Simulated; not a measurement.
# CHB (singlet): one geometry, many settings at a displaced geometry (v2), part 2 of 2

Gaussian basis; the settings change from run to run. Earlier steps stand in the parts before.

### Step 5. CCSD(T) on RHF/def2-SVPD

File in.yaml:

```yaml
crystal:
  periodic: [false, false, false]
  atoms:
    - {symbol: B, position_ang: [0.084376, 0.005225, 0.090671]}
    - {symbol: C, position_ang: [-0.080498, 0.013599, -1.361892]}
    - {symbol: H, position_ang: [-0.003878, -0.018825, 1.271221]}
basis:
  gaussian: {orbitals: def2-SVPD}
magnetization: {spin_polarized: false}
correlation: {method: ccsd_t, electrons: outside_noble_gas}
accuracy: high
```

Command:

```sh
dft run in.yaml --threads 1 --pin off --events-out ev --progress --plain --max-ram 2393MiB
```

The log of the run:

```text
Functional definition: HF
  name "HF"
  cite "Fock, Z. Phys. 61, 126 (1930) doi:10.1007/BF01340294"
  parent pbe
  exchange = exact_x
  correlation = 0
908 factors; integrals over basis functions are off by at most 3.0e-9 eV
mean field evaluation 1: about -1709.1415 eV, gradient 1.3e1 eV
mean field evaluation 2: about -1709.1418 eV, gradient 1.3e1 eV
mean field evaluation 4: about -1709.9857 eV, gradient 1.9e0 eV
mean field evaluation 8: about -1710.0196 eV, gradient 1.3e-2 eV
mean field evaluation 16: about -1710.0194 eV, gradient 2.7e-1 eV
mean field evaluation 32: about -1710.0197 eV, gradient 4.1e-1 eV
mean field evaluation 64: about -1710.0196 eV, gradient 3.2e-7 eV
mean field evaluation 96: about -1710.0196 eV, gradient 1.2e-8 eV
mean field evaluation 128: about -1710.0204 eV, gradient 4.7e-5 eV
mean field evaluation 160: about -1710.0204 eV, gradient 1.7e-2 eV
mean field evaluation 192: about -1706.1720 eV, gradient 7.7e0 eV
mean field evaluation 224: about -1694.7454 eV, gradient 1.4e-3 eV
mean field evaluation 256: about -1710.0225 eV, gradient 2.0e-1 eV
mean field evaluation 288: about -1710.0204 eV, gradient 9.4e-4 eV
mean field -1710.02039421 eV, -62.8420903939 hartree, gradient 9.7e-9 eV, S^2 0.000000; 11 other end points of the search recorded, 0 dependent functions left out; unrestricted orbitals would lower it
mean field evaluation 320: about -1711.1261 eV, gradient 4.3e-3 eV
mean field evaluation 352: about -1710.0203 eV, gradient 1.2e-1 eV
mean field evaluation 384: about -1710.0204 eV, gradient 3.8e-10 eV
mean field evaluation 416: about -1711.1256 eV, gradient 1.9e-1 eV
mean field evaluation 448: about -1711.1256 eV, gradient 4.1e-2 eV
mean field evaluation 480: about -1710.8853 eV, gradient 1.1e0 eV
mean field evaluation 512: about -1711.1257 eV, gradient 5.5e-2 eV
mean field evaluation 544: about -1710.5670 eV, gradient 2.1e0 eV
mean field evaluation 576: about -1711.1255 eV, gradient 1.9e-2 eV
mean field evaluation 608: about -1710.0180 eV, gradient 1.7e-1 eV
mean field evaluation 640: about -1710.0204 eV, gradient 6.9e-2 eV
determinant -1710.02039421 eV, -62.8420903939 hartree, with singles and doubles -1715.62110661 eV, -63.0479127782 hartree
determinant -1710.01958633 eV, -62.8420607046 hartree, with singles and doubles -1715.62470077 eV, -63.0480448610 hartree
determinant -1694.74541821 eV, -62.2807453797 hartree, with no singles and doubles
determinant -1710.02039421 eV, -62.8420903939 hartree, with singles and doubles -1715.59518516 eV, -63.0469601826 hartree
determinant -1710.01958633 eV, -62.8420607046 hartree, with singles and doubles -1715.59864464 eV, -63.0470873160 hartree
determinant -1710.02039421 eV, -62.8420903939 hartree, with singles and doubles -1715.59927472 eV, -63.0471104710 hartree
determinant -1710.01958633 eV, -62.8420607046 hartree, with singles and doubles -1715.60477167 eV, -63.0473124803 hartree
unrestricted determinant -1711.12638670 eV, -62.8827348680 hartree, S^2 1.0177
2 core orbitals not correlated: weight in the atoms' cores, before any rotation towards them, 1.000 or more for the frozen orbitals, at most 0.000 for the correlated occupied ones
reference -1710.01958633 eV, -62.8420607046 hartree; 4, 4 occupied and 42, 42 virtual orbitals, 908 factors
second order -4.57030557 eV of doubles, -0.00000000 eV of singles
cycle   1  -5.58518546 eV  change   -1.1e-7 eV  update   4.6e-6
cycle   2  -5.58518547 eV  change   -1.3e-8 eV  update   3.9e-6
cycle   3  -5.58518520 eV  change    2.7e-7 eV  update   2.8e-6
cycle   4  -5.58518262 eV  change    2.6e-6 eV  update   1.9e-6
cycle   5  -5.58518016 eV  change    2.5e-6 eV  update   1.2e-6
cycle   6  -5.58517985 eV  change    3.0e-7 eV  update   8.0e-7
cycle   7  -5.58518015 eV  change   -3.0e-7 eV  update   6.1e-7
cycle   8  -5.58518084 eV  change   -6.9e-7 eV  update   5.1e-7
cycle   9  -5.58518126 eV  change   -4.1e-7 eV  update   3.8e-7
cycle  10  -5.58518114 eV  change    1.2e-7 eV  update   2.5e-7
cycle  11  -5.58518106 eV  change    7.4e-8 eV  update   1.8e-7
cycle  12  -5.58518095 eV  change    1.1e-7 eV  update   1.4e-7
cycle  13  -5.58518100 eV  change   -5.4e-8 eV  update   9.2e-8
cycle  14  -5.58518096 eV  change    4.5e-8 eV  update   9.4e-8
cycle  15  -5.58518064 eV  change    3.2e-7 eV  update   3.7e-7
cycle  16  -5.58518049 eV  change    1.5e-7 eV  update   2.9e-7
cycle  17  -5.58518045 eV  change    4.1e-8 eV  update   1.7e-7
cycle  18  -5.58518050 eV  change   -5.1e-8 eV  update   8.4e-8
cycle  19  -5.58518055 eV  change   -4.7e-8 eV  update   3.9e-8
cycle  20  -5.58518056 eV  change   -1.5e-8 eV  update   1.6e-8
cycle  21  -5.58518057 eV  change   -2.9e-9 eV  update   9.0e-9
cycle  22  -5.58518057 eV  change   -1.2e-9 eV  update   5.8e-9
cycle  23  -5.58518057 eV  change   3.9e-10 eV  update   3.8e-9
cycle  24  -5.58518057 eV  change   -1.7e-9 eV  update   1.6e-9
cycle  25  -5.58518057 eV  change  -5.4e-10 eV  update  5.8e-10
perturbative correction -0.23555930 eV, -0.0086566446 hartree
Total energy: -1715.84032620 eV, -63.0559689493 hartree
```

Run time: 5.5 s. Hardware: 1 thread of Arm Neoverse V2, shared host.

From the report: correlation -5.8207 eV; T1 0.028; largest double amplitude 0.11.

### Step 6. BCCD/cc-pVTZ

in.yaml, as its differences from that of step 5:

```diff
@@ -7,5 +7,7 @@
 basis:
-  gaussian: {orbitals: def2-SVPD}
+  gaussian: {orbitals: cc-pVTZ}
 magnetization: {spin_polarized: false}
-correlation: {method: ccsd_t, electrons: outside_noble_gas}
-accuracy: high
+hamiltonian: {xc: {name: r2SCAN}}
+correlation: {method: bccd, electrons: outside_noble_gas}
+scf: {lower_state_search: off}
+output: {forces: true}
```

Launched as before.

The log of the run:

```text
Functional definition: r2SCAN
  name "r2SCAN"
  cite "Furness, Kaplan, Ning, Perdew & Sun, J. Phys. Chem. Lett. 11, 8208 (2020) doi:10.1021/acs.jpclett.0c02405"
  cite "Furness, Kaplan, Ning, Perdew & Sun, J. Phys. Chem. Lett. 11, 9248 (2020) doi:10.1021/acs.jpclett.0c03077"
  parent r2scan
  parameter k0 = 0.174
  parameter k1 = 0.065
  parameter a1 = 4.9479
  exchange = r2scan_x(k0 = k0, k1 = k1, a1 = a1)
  correlation = r2scan_c
these checks for a lower state are left out or cut short: starts, cluster_reference, orbital_swaps, neighbouring_geometries, increment
428 factors; integrals over basis functions are off by at most 1.4e-3 eV
mean field evaluation 1: about -1719.5336 eV, gradient 2.3e1 eV
mean field evaluation 2: about -1719.5316 eV, gradient 2.3e1 eV
mean field evaluation 4: about -1720.8531 eV, gradient 9.7e0 eV
mean field evaluation 8: about -1721.1802 eV, gradient 3.9e-1 eV
mean field evaluation 16: about -1721.1800 eV, gradient 2.8e-4 eV
mean field -1721.18000925 eV, -63.2521986823 hartree, gradient 4.1e-6 eV, S^2 0.000000; 0 other end points of the search recorded, 0 dependent functions left out; unrestricted orbitals would lower it
2 core orbitals not correlated: weight in the atoms' cores, before any rotation towards them, 1.000 or more for the frozen orbitals, at most 0.000 for the correlated occupied ones
reference -1711.68890208 eV, -62.9034069271 hartree; 4, 4 occupied and 68, 68 virtual orbitals, 428 factors
second order -5.65971297 eV of doubles, -0.16897906 eV of singles
cycle   1  -6.20131523 eV  change   -3.8e-1 eV  update   7.2e-2
cycle   2  -6.43201865 eV  change   -2.3e-1 eV  update   3.3e-2
cycle   3  -6.53083984 eV  change   -9.9e-2 eV  update   1.9e-2
cycle   4  -6.54183736 eV  change   -1.1e-2 eV  update   1.0e-2
cycle   5  -6.54745977 eV  change   -5.6e-3 eV  update   6.4e-3
cycle   6  -6.55022394 eV  change   -2.8e-3 eV  update   3.6e-3
cycle   7  -6.55153809 eV  change   -1.3e-3 eV  update   2.0e-3
cycle   8  -6.55200825 eV  change   -4.7e-4 eV  update   1.2e-3
cycle   9  -6.55190999 eV  change    9.8e-5 eV  update   7.6e-4
cycle  10  -6.55180831 eV  change    1.0e-4 eV  update   3.6e-4
cycle  11  -6.55198231 eV  change   -1.7e-4 eV  update   1.5e-4
cycle  12  -6.55198365 eV  change   -1.3e-6 eV  update   6.6e-5
cycle  13  -6.55198473 eV  change   -1.1e-6 eV  update   3.1e-5
cycle  14  -6.55195796 eV  change    2.7e-5 eV  update   2.0e-5
cycle  15  -6.55195273 eV  change    5.2e-6 eV  update   1.7e-5
cycle  16  -6.55196048 eV  change   -7.8e-6 eV  update   1.4e-5
cycle  17  -6.55197220 eV  change   -1.2e-5 eV  update   9.7e-6
cycle  18  -6.55197708 eV  change   -4.9e-6 eV  update   5.3e-6
cycle  19  -6.55197441 eV  change    2.7e-6 eV  update   3.3e-6
cycle  20  -6.55197181 eV  change    2.6e-6 eV  update   2.2e-6
cycle  21  -6.55196979 eV  change    2.0e-6 eV  update   1.4e-6
cycle  22  -6.55196924 eV  change    5.5e-7 eV  update   8.0e-7
cycle  23  -6.55196928 eV  change   -4.1e-8 eV  update   4.7e-7
cycle  24  -6.55196936 eV  change   -7.5e-8 eV  update   2.3e-7
cycle  25  -6.55196946 eV  change   -1.0e-7 eV  update   1.5e-7
cycle  26  -6.55196934 eV  change    1.2e-7 eV  update   8.3e-8
cycle  27  -6.55196932 eV  change    1.9e-8 eV  update   5.1e-8
cycle  28  -6.55196929 eV  change    3.6e-8 eV  update   5.0e-8
cycle  29  -6.55196930 eV  change   -1.1e-8 eV  update   4.0e-8
cycle  30  -6.55196932 eV  change   -2.4e-8 eV  update   3.8e-8
cycle   1  -6.55196887 eV  update   1.7e-7
cycle   2  -6.55196881 eV  change    6.2e-8 eV  update   7.8e-8
cycle   3  -6.55196873 eV  change    8.0e-8 eV  update   4.1e-8
cycle   4  -6.55196870 eV  change    3.2e-8 eV  update   2.3e-8
cycle   5  -6.55196868 eV  change    1.6e-8 eV  update   1.3e-8
cycle   6  -6.55196868 eV  change    8.7e-9 eV  update   5.7e-9
the calculation of the forces begins
Total energy: -1718.24087076 eV, -63.1441873349 hartree
Atom 0 at     0.084376     0.005225     0.090671 Å, force    -0.300755    -0.030282     0.476771 eV/Å
Atom 1 at    -0.080498     0.013599    -1.361892 Å, force     0.112722     0.011821    -0.211049 eV/Å
Atom 2 at    -0.003878    -0.018825     1.271221 Å, force     0.188033     0.018461    -0.265722 eV/Å
Dipole moment:     0.115332     0.001120     0.537243 e Å
Checks for a lower state left out: starts, cluster_reference, orbital_swaps, neighbouring_geometries, increment
```

Wall time 8.5 s (1 thread of Arm Neoverse V2, shared host); peak memory 0.3 GiB.

From the report: correlation -6.5520 eV; largest double amplitude 0.11.

### Step 7. BCCD on RHF/cc-pVTZ

in.yaml, as its differences from that of step 6:

```diff
@@ -9,5 +9,3 @@
 magnetization: {spin_polarized: false}
-hamiltonian: {xc: {name: r2SCAN}}
-correlation: {method: bccd, electrons: outside_noble_gas}
-scf: {lower_state_search: off}
-output: {forces: true}
+correlation: {method: bccd, electrons: outside_noble_gas, diis_vectors: 4}
+accuracy: high
```

Launched as before.

The log of the run:

```text
Functional definition: HF
  name "HF"
  cite "Fock, Z. Phys. 61, 126 (1930) doi:10.1007/BF01340294"
  parent pbe
  exchange = exact_x
  correlation = 0
1079 factors; integrals over basis functions are off by at most 3.2e-9 eV
mean field evaluation 1: about -1711.0325 eV, gradient 1.4e1 eV
mean field evaluation 2: about -1711.0323 eV, gradient 1.4e1 eV
mean field evaluation 4: about -1711.9093 eV, gradient 2.1e0 eV
mean field evaluation 8: about -1711.9466 eV, gradient 1.5e-2 eV
mean field evaluation 16: about -1711.0321 eV, gradient 1.4e1 eV
mean field evaluation 32: about -1711.9466 eV, gradient 9.9e-6 eV
mean field evaluation 64: about -1711.9464 eV, gradient 9.1e-3 eV
mean field evaluation 96: about -1711.9465 eV, gradient 4.2e-3 eV
mean field evaluation 128: about -1711.9464 eV, gradient 7.3e-5 eV
mean field evaluation 160: about -1708.2474 eV, gradient 1.2e-4 eV
mean field evaluation 192: about -1711.9464 eV, gradient 2.2e-3 eV
mean field evaluation 224: about -1711.7464 eV, gradient 7.7e0 eV
mean field -1711.94655521 eV, -62.9128755050 hartree, gradient 2.2e-8 eV, S^2 0.000000; 8 other end points of the search recorded, 0 dependent functions left out; unrestricted orbitals would lower it
mean field evaluation 256: about -1713.0824 eV, gradient 1.2e-2 eV
mean field evaluation 288: about -1711.9382 eV, gradient 2.0e0 eV
mean field evaluation 320: about -1711.9466 eV, gradient 3.1e-3 eV
mean field evaluation 352: about -1711.9470 eV, gradient 7.9e-2 eV
mean field evaluation 384: about -1712.4882 eV, gradient 1.8e0 eV
mean field evaluation 416: about -1713.0825 eV, gradient 2.7e-3 eV
mean field evaluation 448: about -1713.0820 eV, gradient 6.2e-2 eV
mean field evaluation 480: about -1713.0035 eV, gradient 3.5e0 eV
mean field evaluation 512: about -1712.3046 eV, gradient 5.1e0 eV
mean field evaluation 544: about -1713.0799 eV, gradient 1.8e-1 eV
mean field evaluation 576: about -1713.0821 eV, gradient 2.7e-4 eV
mean field evaluation 608: about -1711.9413 eV, gradient 4.3e-1 eV
mean field evaluation 640: about -1711.9464 eV, gradient 1.9e-1 eV
determinant -1711.94655521 eV, -62.9128755050 hartree, with singles and doubles -1718.40381428 eV, -63.1501753989 hartree
determinant -1711.94640336 eV, -62.9128699245 hartree, with singles and doubles -1718.39997060 eV, -63.1500341464 hartree
determinant -1711.94655521 eV, -62.9128755050 hartree, with singles and doubles -1718.28291033 eV, -63.1457322607 hartree
determinant -1711.94640336 eV, -62.9128699245 hartree, with singles and doubles -1718.27733126 eV, -63.1455272337 hartree
unrestricted determinant -1713.08273495 eV, -62.9546293403 hartree, S^2 1.0192
2 core orbitals not correlated: weight in the atoms' cores, before any rotation towards them, 1.000 or more for the frozen orbitals, at most 0.000 for the correlated occupied ones
reference -1711.94655521 eV, -62.9128755050 hartree; 4, 4 occupied and 68, 68 virtual orbitals, 1079 factors
second order -5.39767892 eV of doubles, -0.00000000 eV of singles
cycle   1  -6.32511503 eV  change    1.1e-2 eV  update   7.3e-3
cycle   2  -6.32454623 eV  change    5.7e-4 eV  update   1.8e-3
cycle   3  -6.32363134 eV  change    9.1e-4 eV  update   1.3e-3
cycle   4  -6.32307793 eV  change    5.5e-4 eV  update   8.3e-4
cycle   5  -6.32317466 eV  change   -9.7e-5 eV  update   6.6e-4
cycle   6  -6.32317072 eV  change    3.9e-6 eV  update   4.9e-4
cycle   7  -6.32340745 eV  change   -2.4e-4 eV  update   3.4e-4
cycle   8  -6.32347032 eV  change   -6.3e-5 eV  update   1.8e-4
cycle   9  -6.32355454 eV  change   -8.4e-5 eV  update   9.3e-5
cycle  10  -6.32358998 eV  change   -3.5e-5 eV  update   5.0e-5
cycle  11  -6.32359585 eV  change   -5.9e-6 eV  update   2.9e-5
cycle  12  -6.32361501 eV  change   -1.9e-5 eV  update   2.2e-5
cycle  13  -6.32362351 eV  change   -8.5e-6 eV  update   1.6e-5
cycle  14  -6.32363208 eV  change   -8.6e-6 eV  update   9.8e-6
cycle  15  -6.32363631 eV  change   -4.2e-6 eV  update   5.8e-6
cycle  16  -6.32363943 eV  change   -3.1e-6 eV  update   3.3e-6
cycle  17  -6.32363947 eV  change   -3.6e-8 eV  update   1.5e-6
cycle  18  -6.32363883 eV  change    6.4e-7 eV  update   1.1e-6
cycle  19  -6.32363869 eV  change    1.4e-7 eV  update   7.4e-7
cycle  20  -6.32363826 eV  change    4.3e-7 eV  update   5.0e-7
cycle  21  -6.32363815 eV  change    1.1e-7 eV  update   3.3e-7
cycle  22  -6.32363819 eV  change   -4.7e-8 eV  update   2.6e-7
cycle  23  -6.32363848 eV  change   -2.9e-7 eV  update   1.9e-7
cycle  24  -6.32363842 eV  change    5.8e-8 eV  update   9.3e-8
cycle  25  -6.32363847 eV  change   -4.9e-8 eV  update   5.2e-8
cycle  26  -6.32363846 eV  change    1.1e-8 eV  update   4.6e-8
cycle  27  -6.32363846 eV  change    1.3e-9 eV  update   4.6e-8
cycle  28  -6.32363843 eV  change    3.3e-8 eV  update   1.6e-7
cycle  29  -6.32363835 eV  change    7.5e-8 eV  update   6.8e-8
cycle  30  -6.32363834 eV  change    1.4e-8 eV  update   4.3e-8
cycle  31  -6.32363831 eV  change    2.7e-8 eV  update   2.9e-8
cycle  32  -6.32363830 eV  change    1.3e-8 eV  update   2.0e-8
cycle  33  -6.32363830 eV  change  -4.9e-10 eV  update   1.2e-8
cycle  34  -6.32363830 eV  change   -6.3e-9 eV  update   8.4e-9
cycle  35  -6.32363831 eV  change   -8.8e-9 eV  update   5.4e-9
cycle  36  -6.32363832 eV  change   -5.2e-9 eV  update   3.5e-9
cycle  37  -6.32363832 eV  change   -1.8e-9 eV  update   2.4e-9
cycle  38  -6.32363832 eV  change   3.8e-10 eV  update   1.7e-9
cycle  39  -6.32363832 eV  change   1.2e-10 eV  update   1.4e-9
cycle  40  -6.32363832 eV  change   6.4e-10 eV  update   1.1e-9
cycle  41  -6.32363832 eV  change   3.4e-10 eV  update  8.7e-10
Total energy: -1718.27019353 eV, -63.1452649269 hartree
```

Run time: 16 s. Hardware: 1 thread of Arm Neoverse V2, shared host; peak memory 0.32 GiB.

From the report: correlation -6.3236 eV; largest double amplitude 0.11.

### Step 8. The runs in one table

 † marks a result that the program doubts.

```tsv
level	correlated	functions	energy (eV)	time
BCCD(T) on UHF/def2-SVP †	valence	33	-1716.1086	5.5 s
BCCD on RHF/6-31G	outside noble gas	20	-1714.4357	0.57 s
CCSDT(Q)/B on UHF/cc-pVDZ †	outside noble gas	33	-1718.1471	15 s
CCSD(T) on RHF/def2-SVPD	outside noble gas	48	-1715.8403	5.5 s
BCCD/cc-pVTZ (on r2SCAN orbitals)	outside noble gas	74	-1718.2409	8.5 s
BCCD on RHF/cc-pVTZ	outside noble gas	74	-1718.2702	16 s
```

### Step 9. What came out

This closing draws on all 2 parts.

| quantity | value |
| --- | --- |
| runs | 6 |
| quickest | BCCD on RHF/6-31G, 0.57 s |
| slowest | BCCD on RHF/cc-pVTZ, 16 s |

Total energies in different bases, with other cores or another treatment of relativity can't be set against each other. BCCD on RHF/cc-pVTZ took 27 times as long as BCCD on RHF/6-31G; the jobs differ in more than the method.
